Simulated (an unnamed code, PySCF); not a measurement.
Gas-phase enthalpy of formation at 298 K, by the atomisation route, of [OH] (HO) (SMILES; HO). Structures are relaxed separately at B3LYP-D3(BJ)/def2-TZVP in the unnamed code. Cores are frozen in the correlated levels unless marked. Open shells are spin-unrestricted. No spin-orbit coupling. No relativistic terms. Basis-set limits of correlation are two-point, X^-3; Hartree-Fock from the larger set (for Q and 5 zeta extrapolated as (X+1)exp(-9√X)). Thermal terms are rigid-rotor harmonic-oscillator values from B3LYP-D3(BJ) frequencies (PySCF) at 298.15 K and 1 atm. 1 Eh = 627.5095 kcal/mol.

```json
[
 {"species": "[OH] (HO)", "count": "1", "E, CCSD(T)/CBS(cc-pVQZ,cc-pV5Z) (unnamed code) (Eh)": "-75.67633", "E, PBE/def2-TZVPD (unnamed code) (Eh)": "-75.68445", "measured ΔHf at 0 K (kcal/mol)": "-", "H(298) - H(0) of the element (kcal/mol)": "-"},
 {"species": "H atom", "count": "1", "E, CCSD(T)/CBS(cc-pVQZ,cc-pV5Z) (unnamed code) (Eh)": "-0.50000", "E, PBE/def2-TZVPD (unnamed code) (Eh)": "-0.49962", "measured ΔHf at 0 K (kcal/mol)": "51.63", "H(298) - H(0) of the element (kcal/mol)": "1.01"},
 {"species": "O atom", "count": "1", "E, CCSD(T)/CBS(cc-pVQZ,cc-pV5Z) (unnamed code) (Eh)": "-75.00566", "E, PBE/def2-TZVPD (unnamed code) (Eh)": "-75.01069", "measured ΔHf at 0 K (kcal/mol)": "58.99", "H(298) - H(0) of the element (kcal/mol)": "1.04"}
]
```

Molecule: zero-point energy 5.26, H(298) - H(0) 2.07 kcal/mol. The route leaves out scalar relativity and anharmonic zero-point terms, the atoms' spin-orbit terms, and in the frozen-core level the core correlation. Atomic data: G2/97 table in ASE.

Problem. Work out De, D0 and ΔHf at 0 and 298 K at both levels, and their errors against the G2/97 table's measured value of 9.4 kcal/mol at 298 K.

Solution. 
The atoms' values sum to 110.62 (0 K) and 2.05 (thermal), in kcal/mol.
- CCSD(T)/CBS(cc-pVQZ,cc-pV5Z): De = 107.10; D0 = 107.10 - 5.26 = 101.84; ΔHf(0 K) = 110.62 - 101.84 = 8.78; ΔHf(298 K) = 8.78 + 2.07 - 2.05 = 8.80; error -0.6.
- PBE/def2-TZVPD: De = 109.27; D0 = 109.27 - 5.26 = 104.01; ΔHf(0 K) = 110.62 - 104.01 = 6.61; ΔHf(298 K) = 6.61 + 2.07 - 2.05 = 6.63; error -2.8.
Measured: 9.4 kcal/mol (G2/97 table in ASE (Curtiss et al.)). This is an older compilation. Later work revised the value for OH downwards, so much of the CCSD(T) row's difference lies in the reference and not in the method.
